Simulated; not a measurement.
# BNH (doublet): correlated methods under varied settings at scale of all distances = 1.313

Aim: run BNH (doublet) at one geometry under a spread of methods and options, and see what each costs and gives.

Program: an electronic-structure code, Gaussian basis. Level of theory: the settings change from run to run. These are calculated values, not measurements.

18 further runs of the same task are left out: 1 for a mislabelled method, 2 for a known fault of the program, 10 that didn't finish, 5 set aside as unsound or not needed.

### 1 The system

The geometry derives from a PBE0/def2-TZVP stationary point (not a proven minimum). All distances are scaled together.

3 atoms, charge 0, spin multiplicity 2.

Atoms are counted from 1 here; the program's logs count them from 0.

Bond lengths: B1–N2 1.620 Å, N2–H3 1.303 Å. Angles: B1–N2–H3 180.0°.

Geometry (Å):

```
atom   x (Å)   y (Å)    z (Å)
  B1  0.0000  0.0000   1.5142
  N2  0.0000  0.0000  -0.1054
  H3  0.0000  0.0000  -1.4088
```

### 2 CISDT/6-31G

File in.yaml:

```yaml
crystal:
  periodic: [false, false, false]
  atoms:
    - {symbol: B, position_ang: [0.000000, 0.000000, 1.514211]}
    - {symbol: N, position_ang: [0.000000, 0.000000, -0.105438]}
    - {symbol: H, position_ang: [0.000000, 0.000000, -1.408773]}
basis:
  gaussian: {orbitals: 6-31G, point_charges: [{charge: 1.00, position_ang: [2.548, -0.360, 0.897]}]}
magnetization: {spin_polarized: false, initial_magnetization: 1}
hamiltonian: {pseudopotentials: {relativity: scalar}}
correlation: {active_space: {ras: {orbitals: [4, 1, 13], electrons: 9, max_holes: 3, max_particles: 3}, fixed_orbitals: true}}
output: {forces: true}
```

Command:

```sh
$ dft run in.yaml --threads 1 --pin off --events-out ev --progress --plain --max-ram 2393MiB
```

The log of the run:

```text
Functional definition: HF
  name "HF"
  cite "Fock, Z. Phys. 61, 126 (1930) doi:10.1007/BF01340294"
  parent pbe
  exchange = exact_x
  correlation = 0
290 factors; integrals over basis functions are off by at most 2.3e-4 eV
mean field evaluation 1: about -2158.3614 eV, gradient 3.5e1 eV
mean field evaluation 2: about -2158.3631 eV, gradient 3.5e1 eV
mean field evaluation 4: about -2162.6428 eV, gradient 2.7e0 eV
mean field evaluation 8: about -2162.9198 eV, gradient 2.8e0 eV
mean field evaluation 16: about -2164.3324 eV, gradient 1.2e-1 eV
mean field evaluation 32: about -2162.8098 eV, gradient 2.8e-1 eV
mean field evaluation 64: about -2163.9629 eV, gradient 2.5e-4 eV
mean field evaluation 96: about -2162.6412 eV, gradient 2.7e0 eV
mean field evaluation 128: about -2162.8070 eV, gradient 3.2e-1 eV
mean field evaluation 160: about -2162.8103 eV, gradient 2.7e-1 eV
mean field evaluation 192: about -2163.9629 eV, gradient 8.4e-3 eV
mean field -2164.33260864 eV, -79.5377563301 hartree, gradient 1.8e-6 eV, S^2 0.750000; 9 other end points of the search recorded, 0 dependent functions left out
reference -2164.33260864 eV, -79.5377563301 hartree; 7, 6 occupied and 13, 14 virtual orbitals, 290 factors
state -2168.83214643 eV, -79.7031112940 hartree
the calculation of the forces begins
Total energy: -2168.83214643 eV, -79.7031112940 hartree
Relativity: scalar
Atom 0 at     0.000000     0.000000     1.514211 Å, force     0.225292    -0.031831    -3.590492 eV/Å
Atom 1 at     0.000000     0.000000    -0.105438 Å, force     1.035924    -0.146363    -1.411278 eV/Å
Atom 2 at     0.000000     0.000000    -1.408773 Å, force    -0.530007     0.074883     4.875130 eV/Å
Dipole moment:    -0.312870     0.044205    -0.531247 e Å
```

Run time: 3.8 s. Hardware: 1 thread of Arm Neoverse V2, shared host.

From the report: 123,830 determinants.

### 3 NEVPT4(SD)(1,5)/STO-3G

File in.yaml:

```yaml
crystal:
  periodic: [false, false, false]
  atoms:
    - {symbol: B, position_ang: [0.000000, 0.000000, 1.514211]}
    - {symbol: N, position_ang: [0.000000, 0.000000, -0.105438]}
    - {symbol: H, position_ang: [0.000000, 0.000000, -1.408773]}
basis:
  gaussian: {orbitals: STO-3G}
magnetization: {spin_polarized: false, initial_magnetization: 1}
correlation: {method: fic_nevpt4_sd, electrons: all, active_space: {window: {electrons: 1, orbitals: 5}, states: [{multiplicity: 2, weights: [1, 1, 1, 1]}], root: 3}}
scf: {lower_state_search: off}
```

Same command.

The log of the run, cut to the lines that bear on the results:

```text
Functional definition: HF
  name "HF"
  cite "Fock, Z. Phys. 61, 126 (1930) doi:10.1007/BF01340294"
  parent pbe
[...]
166 factors; integrals over basis functions are off by at most 3.0e-8 eV
[...]
mean field -2133.98934188 eV, -78.4226618443 hartree, gradient 3.0e-6 eV, S^2 0.750000; 0 other end points of the search recorded, 0 dependent functions left out
reference -2133.98934188 eV, -78.4226618443 hartree; 7, 6 occupied and 4, 5 virtual orbitals, 166 factors
state -2132.97964346 eV, -78.3855561117 hartree
state -2127.04915732 eV, -78.1676147657 hartree
state -2126.44884665 eV, -78.1455537555 hartree
state -2126.34025157 eV, -78.1415629600 hartree
state -2132.97964346 eV, -78.3855561117 hartree; corrected -2137.15383051 eV, -78.5389546562 hartree
state -2127.04915732 eV, -78.1676147657 hartree; corrected -2129.73861675 eV, -78.2664505769 hartree
state -2126.44884665 eV, -78.1455537555 hartree; corrected -2129.76751413 eV, -78.2675125362 hartree
state -2126.34025157 eV, -78.1415629600 hartree; corrected -2130.21904390 eV, -78.2841059492 hartree
Total energy: -2130.21904390 eV, -78.2841059492 hartree
Checks for a lower state left out: stability, starts, cluster_reference, orbital_swaps, neighbouring_geometries, increment
```

Run time: 0.36 s. Hardware: 1 thread of Arm Neoverse V2, shared host.

From the report: 3 determinants; active occupations (of the averaged states) 0.25, 0.25, 0.25, 0.25, 0.00.

### 4 MRCISD+Q(relaxed)(3,3)/cc-pVDZ

File in.yaml:

```yaml
crystal:
  periodic: [false, false, false]
  atoms:
    - {symbol: B, position_ang: [0.000000, 0.000000, 1.514211]}
    - {symbol: N, position_ang: [0.000000, 0.000000, -0.105438]}
    - {symbol: H, position_ang: [0.000000, 0.000000, -1.408773]}
basis:
  gaussian: {orbitals: cc-pVDZ}
magnetization: {spin_polarized: false, initial_magnetization: 1}
correlation: {method: fic_mrcisd_q_relaxed, electrons: valence, active_space: {window: {electrons: 3, orbitals: 3}, states: [{multiplicity: 2, weights: [1, 1, 0.5]}, {multiplicity: 4, weights: [1]}], root: 2}}
accuracy: high
```

The command is unchanged.

The log of the run:

```text
Functional definition: HF
  name "HF"
  cite "Fock, Z. Phys. 61, 126 (1930) doi:10.1007/BF01340294"
  parent pbe
  exchange = exact_x
  correlation = 0
640 factors; integrals over basis functions are off by at most 3.0e-9 eV
mean field evaluation 1: about -2157.2941 eV, gradient 3.5e1 eV
mean field evaluation 2: about -2157.2952 eV, gradient 3.5e1 eV
mean field evaluation 4: about -2161.2156 eV, gradient 1.1e1 eV
mean field evaluation 8: about -2161.9297 eV, gradient 4.7e-1 eV
mean field evaluation 16: about -2161.9309 eV, gradient 2.5e-8 eV
mean field evaluation 32: about -2163.6432 eV, gradient 8.2e-2 eV
mean field evaluation 64: about -2161.9309 eV, gradient 4.2e-4 eV
mean field evaluation 96: about -2163.6433 eV, gradient 3.0e-8 eV
mean field evaluation 128: about -2161.4648 eV, gradient 9.7e0 eV
mean field evaluation 160: about -2157.3633 eV, gradient 2.6e-2 eV
mean field -2163.64327999 eV, -79.5124239697 hartree, gradient 3.0e-8 eV, S^2 0.750000; 11 other end points of the search recorded, 0 dependent functions left out
[... 1 line left out ...]
state -2163.91460531 eV, -79.5223949911 hartree
state -2163.08167877 eV, -79.4917855052 hartree
state -2158.04073528 eV, -79.3065342488 hartree
contracted CI cycle   1: correlation 0.00000000 eV, 0.0000000000 hartree, residual 2.09e1 eV
contracted CI cycle   2: correlation -5.50396914 eV, -0.2022671351 hartree, residual 3.89e0 eV
contracted CI cycle   3: correlation -5.79421045 eV, -0.2129333065 hartree, residual 1.82e0 eV
contracted CI cycle   4: correlation -5.86209943 eV, -0.2154281804 hartree, residual 7.58e-1 eV
contracted CI cycle   5: correlation -5.87402940 eV, -0.2158665990 hartree, residual 2.90e-1 eV
contracted CI cycle   6: correlation -5.87601738 eV, -0.2159396557 hartree, residual 1.14e-1 eV
contracted CI cycle   7: correlation -5.87628601 eV, -0.2159495278 hartree, residual 3.70e-2 eV
contracted CI cycle   8: correlation -5.87631013 eV, -0.2159504140 hartree, residual 1.43e-2 eV
contracted CI cycle   9: correlation -5.87631403 eV, -0.2159505577 hartree, residual 5.41e-3 eV
contracted CI cycle  10: correlation -5.87631464 eV, -0.2159505800 hartree, residual 1.75e-3 eV
contracted CI cycle  11: correlation -5.87631470 eV, -0.2159505821 hartree, residual 5.96e-4 eV
contracted CI cycle  12: correlation -5.87631471 eV, -0.2159505824 hartree, residual 2.88e-4 eV
contracted CI cycle  13: correlation -5.87631471 eV, -0.2159505824 hartree, residual 1.17e-4 eV
contracted CI cycle  14: correlation -5.87631471 eV, -0.2159505824 hartree, residual 4.68e-5 eV
contracted CI cycle  15: correlation -5.87631471 eV, -0.2159505824 hartree, residual 1.86e-5 eV
contracted CI cycle  16: correlation -5.87631471 eV, -0.2159505824 hartree, residual 6.30e-6 eV
contracted CI cycle  17: correlation -5.87631471 eV, -0.2159505824 hartree, residual 2.29e-6 eV
state -2163.91460531 eV, -79.5223949911 hartree; corrected -2170.46942396 eV, -79.7632801334 hartree
contracted CI cycle   1: correlation 0.00000000 eV, 0.0000000000 hartree, residual 2.11e1 eV
contracted CI cycle   2: correlation -5.50152093 eV, -0.2021771653 hartree, residual 4.54e0 eV
contracted CI cycle   3: correlation -5.90599258 eV, -0.2170412240 hartree, residual 2.42e0 eV
contracted CI cycle   4: correlation -6.02729231 eV, -0.2214989068 hartree, residual 1.10e0 eV
contracted CI cycle   5: correlation -6.05638721 eV, -0.2225681249 hartree, residual 5.93e-1 eV
contracted CI cycle   6: correlation -6.06410209 eV, -0.2228516416 hartree, residual 2.79e-1 eV
contracted CI cycle   7: correlation -6.06582690 eV, -0.2229150268 hartree, residual 1.08e-1 eV
contracted CI cycle   8: correlation -6.06605819 eV, -0.2229235269 hartree, residual 3.38e-2 eV
contracted CI cycle   9: correlation -6.06608174 eV, -0.2229243924 hartree, residual 1.25e-2 eV
contracted CI cycle  10: correlation -6.06608449 eV, -0.2229244933 hartree, residual 6.16e-3 eV
contracted CI cycle  11: correlation -6.06608533 eV, -0.2229245241 hartree, residual 2.65e-3 eV
[... 151 lines left out ...]
contracted CI cycle  18: correlation -5.87683582 eV, -0.2159697329 hartree, residual 1.12e-2 eV
contracted CI cycle  19: correlation -5.87681211 eV, -0.2159688617 hartree, residual 4.06e-2 eV
contracted CI cycle  20: correlation -5.87682712 eV, -0.2159694132 hartree, residual 8.64e-3 eV
contracted CI cycle  21: correlation -5.87682846 eV, -0.2159694625 hartree, residual 4.99e-3 eV
contracted CI cycle  22: correlation -5.87682893 eV, -0.2159694799 hartree, residual 2.46e-3 eV
contracted CI cycle  23: correlation -5.87682924 eV, -0.2159694912 hartree, residual 2.66e-3 eV
contracted CI cycle  24: correlation -5.87682873 eV, -0.2159694722 hartree, residual 5.75e-3 eV
contracted CI cycle  25: correlation -5.87682895 eV, -0.2159694804 hartree, residual 1.24e-3 eV
contracted CI cycle  26: correlation -5.87682899 eV, -0.2159694819 hartree, residual 6.99e-4 eV
contracted CI cycle  27: correlation -5.87682900 eV, -0.2159694822 hartree, residual 2.90e-4 eV
contracted CI cycle  28: correlation -5.87682901 eV, -0.2159694825 hartree, residual 5.84e-4 eV
contracted CI cycle  29: correlation -5.87682900 eV, -0.2159694821 hartree, residual 5.81e-4 eV
contracted CI cycle  30: correlation -5.87682900 eV, -0.2159694823 hartree, residual 2.11e-4 eV
contracted CI cycle  31: correlation -5.87682900 eV, -0.2159694823 hartree, residual 9.68e-5 eV
contracted CI cycle  32: correlation -5.87682900 eV, -0.2159694823 hartree, residual 4.90e-5 eV
contracted CI cycle  33: correlation -5.87682900 eV, -0.2159694823 hartree, residual 1.59e-4 eV
contracted CI cycle  34: correlation -5.87682900 eV, -0.2159694823 hartree, residual 9.33e-5 eV
contracted CI cycle  35: correlation -5.87682900 eV, -0.2159694823 hartree, residual 2.83e-5 eV
contracted CI cycle  36: correlation -5.87682900 eV, -0.2159694823 hartree, residual 1.36e-5 eV
contracted CI cycle  37: correlation -5.87682900 eV, -0.2159694823 hartree, residual 8.37e-6 eV
contracted CI cycle  38: correlation -5.87682900 eV, -0.2159694823 hartree, residual 4.15e-5 eV
contracted CI cycle  39: correlation -5.87682900 eV, -0.2159694823 hartree, residual 9.03e-6 eV
contracted CI cycle  40: correlation -5.87682900 eV, -0.2159694823 hartree, residual 3.72e-6 eV
contracted CI cycle  41: correlation -5.87682900 eV, -0.2159694823 hartree, residual 1.76e-6 eV
contracted CI cycle  42: correlation -5.87682900 eV, -0.2159694823 hartree, residual 1.84e-6 eV
contracted CI cycle  43: correlation -5.87682900 eV, -0.2159694823 hartree, residual 3.31e-6 eV
contracted CI cycle  44: correlation -5.87682900 eV, -0.2159694823 hartree, residual 1.25e-6 eV
state -2158.49002970 eV, -79.3230455142 hartree; corrected -2165.16090651 eV, -79.5681957155 hartree
state -2159.84328555 eV, -79.3727767496 hartree
contracted CI cycle   1: correlation 0.00000000 eV, 0.0000000000 hartree, residual 1.98e1 eV
contracted CI cycle   2: correlation -5.54512905 eV, -0.2037797340 hartree, residual 3.40e0 eV
contracted CI cycle   3: correlation -5.77317699 eV, -0.2121603412 hartree, residual 1.11e0 eV
contracted CI cycle   4: correlation -5.80132550 eV, -0.2131947797 hartree, residual 3.38e-1 eV
contracted CI cycle   5: correlation -5.80376760 eV, -0.2132845252 hartree, residual 1.05e-1 eV
contracted CI cycle   6: correlation -5.80399054 eV, -0.2132927183 hartree, residual 3.90e-2 eV
contracted CI cycle   7: correlation -5.80402584 eV, -0.2132940155 hartree, residual 1.52e-2 eV
contracted CI cycle   8: correlation -5.80403124 eV, -0.2132942141 hartree, residual 5.68e-3 eV
contracted CI cycle   9: correlation -5.80403196 eV, -0.2132942403 hartree, residual 1.98e-3 eV
contracted CI cycle  10: correlation -5.80403204 eV, -0.2132942435 hartree, residual 7.01e-4 eV
contracted CI cycle  11: correlation -5.80403205 eV, -0.2132942439 hartree, residual 2.43e-4 eV
contracted CI cycle  12: correlation -5.80403205 eV, -0.2132942439 hartree, residual 9.15e-5 eV
contracted CI cycle  13: correlation -5.80403206 eV, -0.2132942439 hartree, residual 3.57e-5 eV
contracted CI cycle  14: correlation -5.80403206 eV, -0.2132942439 hartree, residual 1.23e-5 eV
contracted CI cycle  15: correlation -5.80403206 eV, -0.2132942439 hartree, residual 4.22e-6 eV
contracted CI cycle  16: correlation -5.80403206 eV, -0.2132942439 hartree, residual 1.33e-6 eV
contracted CI cycle  17: correlation -5.80403206 eV, -0.2132942439 hartree, residual 4.22e-7 eV
state -2159.84328555 eV, -79.3727767496 hartree; corrected -2166.42615275 eV, -79.6146926571 hartree
state -2163.91460531 eV, -79.5223949911 hartree; corrected -2170.46942396 eV, -79.7632801334 hartree
state -2163.08167877 eV, -79.4917855052 hartree; corrected -2170.02294324 eV, -79.7468722697 hartree
state -2158.04073528 eV, -79.3065342488 hartree; corrected -2164.86971175 eV, -79.5574945054 hartree
state -2161.56398933 eV, -79.4360114473 hartree; corrected -2167.50632587 eV, -79.6543882872 hartree
Total energy: -2164.86971175 eV, -79.5574945054 hartree
```

It took 3.5 s on 1 thread of Arm Neoverse V2, shared host.


### 5 CCSD(T) on UHF/6-31G

File in.yaml:

```yaml
crystal:
  periodic: [false, false, false]
  atoms:
    - {symbol: B, position_ang: [0.000000, 0.000000, 1.514211]}
    - {symbol: N, position_ang: [0.000000, 0.000000, -0.105438]}
    - {symbol: H, position_ang: [0.000000, 0.000000, -1.408773]}
basis:
  gaussian: {orbitals: 6-31G, point_charges: [{charge: -1.00, position_ang: [4.041, -0.514, -0.259]}]}
magnetization: {spin_polarized: true, initial_magnetization: 1}
hamiltonian: {pseudopotentials: {relativity: scalar}}
correlation: {method: ccsd_t, electrons: outside_noble_gas}
scf: {lower_state_search: off}
```

The command is unchanged.

The log of the run, cut to the lines that bear on the results:

```text
Functional definition: HF
  name "HF"
  cite "Fock, Z. Phys. 61, 126 (1930) doi:10.1007/BF01340294"
  parent pbe
[...]
290 factors; integrals over basis functions are off by at most 2.3e-4 eV
[...]
mean field -2163.96436183 eV, -79.5242235095 hartree, gradient 5.3e-6 eV, S^2 0.938519; 0 other end points of the search recorded, 0 dependent functions left out
2 core orbitals not correlated: weight in the atoms' cores, before any rotation towards them, 1.000 or more for the frozen orbitals, at most 0.000 for the correlated occupied ones
reference -2163.96436183 eV, -79.5242235095 hartree; 5, 4 occupied and 13, 14 virtual orbitals, 290 factors
second order -3.56637352 eV of doubles, -0.00000000 eV of singles
cycle   1  -3.88167041 eV  change   -3.2e-1 eV  update   1.0e-1
[...]
cycle  19  -4.47823830 eV  change    5.6e-6 eV  update   8.0e-6
perturbative correction -0.17409041 eV, -0.0063977046 hartree
Total energy: -2168.61669054 eV, -79.6951934361 hartree
Relativity: scalar
Checks for a lower state left out: stability, starts, cluster_reference, orbital_swaps, neighbouring_geometries, increment
```

It took 0.21 s on 1 thread of Arm Neoverse V2, shared host.

From the report: ⟨S²⟩ of the determinant 0.939 (pure doublet: 0.75); correlation -4.6523 eV; T1 0.060; largest double amplitude 0.10.

### 6 BCCD(T)/6-31G

File in.yaml:

```yaml
crystal:
  periodic: [false, false, false]
  atoms:
    - {symbol: B, position_ang: [0.000000, 0.000000, 1.514211]}
    - {symbol: N, position_ang: [0.000000, 0.000000, -0.105438]}
    - {symbol: H, position_ang: [0.000000, 0.000000, -1.408773]}
basis:
  gaussian: {orbitals: 6-31G}
magnetization: {spin_polarized: true, initial_magnetization: 1}
hamiltonian: {xc: {name: r2SCAN}, pseudopotentials: {relativity: none}}
correlation: {method: bccd_t, electrons: all}
output: {forces: true}
```

Launched as before.

The log of the run, cut to the lines that bear on the results:

```text
Functional definition: r2SCAN
  name "r2SCAN"
  cite "Furness, Kaplan, Ning, Perdew & Sun, J. Phys. Chem. Lett. 11, 8208 (2020) doi:10.1021/acs.jpclett.0c02405"
  cite "Furness, Kaplan, Ning, Perdew & Sun, J. Phys. Chem. Lett. 11, 9248 (2020) doi:10.1021/acs.jpclett.0c03077"
  parent r2scan
[...]
290 factors; integrals over basis functions are off by at most 2.3e-4 eV
[...]
mean field -2174.20481409 eV, -79.9005531889 hartree, gradient 3.9e-6 eV, S^2 1.106568; 0 other end points of the search recorded, 0 dependent functions left out
reference -2161.64342029 eV, -79.4389304811 hartree; 7, 6 occupied and 13, 14 virtual orbitals, 290 factors
second order -5.53387072 eV of doubles, -0.28627648 eV of singles
cycle   1  -4.97507978 eV  change    8.5e-1 eV  update   1.3e-1
[...]
cycle  18  -5.51386563 eV  change    2.2e-6 eV  update   8.6e-7
perturbative correction -0.45909622 eV, -0.0168714749 hartree
[...]
Total energy: -2167.61638214 eV, -79.6584327804 hartree
Atom 0 at     0.000000     0.000000     1.514211 Å, force     0.000000    -0.000000   -10.023923 eV/Å
Atom 1 at     0.000000     0.000000    -0.105438 Å, force     0.000000     0.000000     4.595924 eV/Å
Atom 2 at     0.000000     0.000000    -1.408773 Å, force     0.000000     0.000000     5.427999 eV/Å
Dipole moment:    -0.000000     0.000000    -0.159603 e Å
```

Run time: 2.2 s. Hardware: 1 thread of Arm Neoverse V2, shared host.

From the report: ⟨S²⟩ of the determinant 1.107 (pure doublet: 0.75); correlation -5.9730 eV; largest double amplitude 0.13.

### 7 CCSDT on UHF/6-31G

in.yaml, as its differences from that of step 6:

```diff
@@ -9,4 +9,3 @@
 magnetization: {spin_polarized: true, initial_magnetization: 1}
-hamiltonian: {xc: {name: r2SCAN}, pseudopotentials: {relativity: none}}
-correlation: {method: bccd_t, electrons: all}
+correlation: {method: ccsdt, electrons: outside_noble_gas}
 output: {forces: true}
```

Same command.

The log of the run, cut to the lines that bear on the results:

```text
Functional definition: HF
  name "HF"
  cite "Fock, Z. Phys. 61, 126 (1930) doi:10.1007/BF01340294"
  parent pbe
[...]
453 factors; integrals over basis functions are off by at most 6.6e-8 eV
[...]
mean field -2162.94356118 eV, -79.4867097776 hartree, gradient 8.5e-6 eV, S^2 0.984630; 11 other end points of the search recorded, 0 dependent functions left out
determinant -2162.94356118 eV, -79.4867097776 hartree, with singles and doubles -2167.39228041 eV, -79.6501971940 hartree
determinant -2162.51700130 eV, -79.4710339912 hartree, with singles and doubles -2167.15110566 eV, -79.6413341852 hartree
determinant -2160.28814299 eV, -79.3891249589 hartree, with singles and doubles -2163.69710153 eV, -79.5144018748 hartree
determinant -2162.94356118 eV, -79.4867097776 hartree, with singles and doubles -2167.41136255 eV, -79.6508984497 hartree
[...]
determinant -2162.90604592 eV, -79.4853311172 hartree, with singles and doubles -2167.41420777 eV, -79.6510030093 hartree
2 core orbitals not correlated: weight in the atoms' cores, before any rotation towards them, 1.000 or more for the frozen orbitals, at most 0.000 for the correlated occupied ones
reference -2162.90604592 eV, -79.4853311172 hartree; 5, 4 occupied and 13, 14 virtual orbitals, 453 factors
second order -3.66297843 eV of doubles, -0.00000000 eV of singles
cycle   1  -4.01608729 eV  change   -3.5e-1 eV  update   1.1e-1
[...]
cycle  23  -4.71225568 eV  change   -3.5e-7 eV  update   3.7e-7
[...]
Total energy: -2167.61830160 eV, -79.6585033194 hartree
Atom 0 at     0.000000     0.000000     1.514211 Å, force    -0.000000     0.000000    -3.288649 eV/Å
Atom 1 at     0.000000     0.000000    -0.105438 Å, force     0.000000    -0.000000    -1.370464 eV/Å
Atom 2 at     0.000000     0.000000    -1.408773 Å, force    -0.000000     0.000000     4.659113 eV/Å
Dipole moment:    -0.000000    -0.000000    -0.413365 e Å
```

Wall time 5.5 s (1 thread of Arm Neoverse V2, shared host).

From the report: ⟨S²⟩ of the determinant 0.785 (pure doublet: 0.75); correlation -4.7123 eV; T1 0.036; largest double amplitude 0.12.

[end of part 1 of 2]
